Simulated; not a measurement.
**Tetrahydrofuran (C₄H₈O): a ladder of functionals and wavefunction methods**

How much do the methods differ for tetrahydrofuran (C₄H₈O)? The plan is to run it at one geometry with functionals of several rungs and with coupled cluster, and see how far each lands from CCSD(T) at the basis-set limit for the atomisation energy.

The runs use an electronic-structure code, Gaussian basis; functionals in def2-TZVPP, the program's frozen cores in correlated methods.

Plan: LDA (SPW92), PBE-D4, revPBE-D4, BLYP-D4, r2SCAN-D4, B97M-V, PBE0-D4, B3LYP-D4, r2SCANh-D4, r2SCAN0-D4, HSE06-D4, BHLYP-D4, CAM-B3LYP-D4, LC-ωPBE, ωB97X-V, ωB97M-V, B2PLYP, PBE-QIDH; CCSD(T)/def2-SVP; CCSD(T)/def2-TZVPP; MP2/def2-QZVPP; extrapolation to the limit; RPA on PBE.

## 1. The relaxed structure

An earlier PBE0-D4 in a triple-zeta def2 set relaxation fixed the geometry.

13 atoms, charge 0, spin multiplicity 1.

Atoms are counted from 1 here; the program's logs count them from 0.

Bond lengths: C1–C2 1.523 Å, C1–C5 1.521 Å, C1–H6 1.091 Å, C1–H7 1.094 Å, C2–C3 1.520 Å, C2–H8 1.091 Å, C2–H9 1.094 Å, C3–O4 1.420 Å, C3–H10 1.093 Å, C3–H11 1.099 Å, O4–C5 1.420 Å, C5–H12 1.093 Å, C5–H13 1.098 Å. Angles: C2–C1–C5 101.4°, C2–C1–H6 113.7°, C2–C1–H7 110.3°, C5–C1–H6 112.8°, C5–C1–H7 110.5°, H6–C1–H7 108.2°, C1–C2–C3 101.3°, C1–C2–H8 113.6°, C1–C2–H9 110.3°, C3–C2–H8 112.8°, C3–C2–H9 110.4°, H8–C2–H9 108.2°, C2–C3–O4 106.3°, C2–C3–H10 113.2°, C2–C3–H11 110.9°, O4–C3–H10 108.8°, O4–C3–H11 109.5°, H10–C3–H11 108.1° and more.

## 2. LDA

This LDA is Slater exchange with PW92 correlation.

in.yaml

```yaml
crystal:
  periodic: [false, false, false]
  atoms:
    - {symbol: C, position_ang: [-0.780819, 0.638463, 0.345253]}
    - {symbol: C, position_ang: [-0.184421, -0.686833, 0.802155]}
    - {symbol: C, position_ang: [0.534467, -1.141432, -0.457587]}
    - {symbol: O, position_ang: [0.963478, 0.039383, -1.118826]}
    - {symbol: C, position_ang: [0.325124, 1.173635, -0.550633]}
    - {symbol: H, position_ang: [-1.024520, 1.314837, 1.165768]}
    - {symbol: H, position_ang: [-1.691584, 0.463970, -0.234649]}
    - {symbol: H, position_ang: [-0.928794, -1.405720, 1.147500]}
    - {symbol: H, position_ang: [0.532023, -0.521467, 1.611860]}
    - {symbol: H, position_ang: [1.407327, -1.767493, -0.253723]}
    - {symbol: H, position_ang: [-0.142838, -1.703629, -1.114818]}
    - {symbol: H, position_ang: [-0.046467, 1.811136, -1.357609]}
    - {symbol: H, position_ang: [1.057322, 1.750548, 0.030109]}
basis:
  gaussian: {orbitals: def2-TZVPP}
hamiltonian: {xc: lda}
output: {orbitals: {seedname: orbitals}}
```

Launch:

```sh
$ dft run in.yaml --threads 4 --pin off --events-out ev --progress --plain --max-ram 10444MiB
```

After this run come: PBE-D4 (GGA); revPBE-D4 (GGA); BLYP-D4 (GGA); r2SCAN-D4 (meta-GGA); B97M-V (meta-GGA); B3LYP-D4 (hybrid); r2SCANh-D4 (hybrid); r2SCAN0-D4 (hybrid); HSE06-D4 (hybrid); BHLYP-D4 (hybrid); CAM-B3LYP-D4 (range-separated); LC-ωPBE (range-separated); ωB97X-V (range-separated); ωB97M-V (range-separated); B2PLYP (double hybrid); PBE-QIDH (double hybrid); CCSD(T) in def2-SVP; CCSD(T) in def2-TZVPP; MP2 in def2-QZVPP; RPA on PBE orbitals.

Before running them: what should the planned runs give, taken together? Wanted: atomisation energy, CCSD(T)/CBS; farthest beyond LDA; mean size of error, GGA; mean size of error, meta-GGA; mean size of error, hybrid; mean size of error, range-separated; mean size of error, double hybrid; gap, smallest and largest; T1 diagnostic.

The runs gave:

| quantity | value |
| --- | --- |
| atomisation energy, CCSD(T)/CBS | 1261.0 kcal/mol |
| functionals within 6.3 kcal/mol (0.5 %) | revPBE-D4, BLYP-D4, r2SCAN-D4, B97M-V, B3LYP-D4, r2SCANh-D4, LC-ωPBE, ωB97X-V, ωB97M-V, PBE-QIDH |
| farthest beyond LDA | BHLYP-D4 (-34.7 kcal/mol) |
| mean size of error, GGA | 11.9 kcal/mol |
| mean size of error, meta-GGA | 2.4 kcal/mol |
| mean size of error, hybrid | 12.0 kcal/mol |
| mean size of error, range-separated | 4.9 kcal/mol |
| mean size of error, double hybrid | 6.1 kcal/mol |
| gap, smallest and largest | 5.74 eV (BLYP-D4), 13.06 eV (LC-ωPBE) |
| T1 diagnostic | 0.0100 |
| triples share of the correlation energy | 3.8 % |

**Reading.** LDA overbinds by 188.2 kcal/mol (15 %). PBE-D4 is off by +30.6 kcal/mol. Double hybrids carry the basis error of their MP2 part in triple zeta, and no dispersion term here, so their miss is partly the set-up's. The rungs meta-GGA, range-separated, double hybrid miss on average by less than the doubt on the reference (6.3 kcal/mol), so they tie. The reference freezes the cores and leaves out relativity and excitations past (T), so misses under about 6.3 kcal/mol can't be ranked. Hartree-Fock recovers 74 % of the binding; the rest is correlation. CCSD(T) in def2-SVP is off by -50.1 kcal/mol, more than most functionals: a good method in a small basis is no reference. Orbital gaps span 5.7 to 13.1 eV; exact exchange widens them. Against the measured enthalpy of formation, CCSD(T)/CBS is off by +2.6 kcal/mol and PBE-D4 by -28.0 kcal/mol. Left out at every level are anharmonicity, which would lower the calculated values a little, and the spin-orbit lowering of the C, O atoms, which would raise them a little; core-valence correlation, missing in the reference, would lower it.

**Sources of the measured values.**

CRC Handbook of Chemistry and Physics reports, for the gas of C4H8O at 298.15 K: enthalpy of formation -184.1 kJ/mol.

Time and hardware: 23 of the runs behind this (inputs of 13 atoms) took 1.4 s to 3.5 min of wall time each (median 5 s), on 4 threads of Arm Neoverse V1. For example: revPBE-D4/def2-TZVPP single point, 2.2 s; PBE-D4/def2-TZVPP single point, 2.6 s; B3LYP-D4/def2-TZVPP single point, 4.6 s; r2SCANh-D4/def2-TZVPP single point, 5 s; wB97M-V/def2-TZVPP single point, 11 s; CCSD(T)/def2-TZVPP single point, 3.5 min. This isn't a like-for-like benchmark. The hosts were shared with other jobs. The program was a development build.
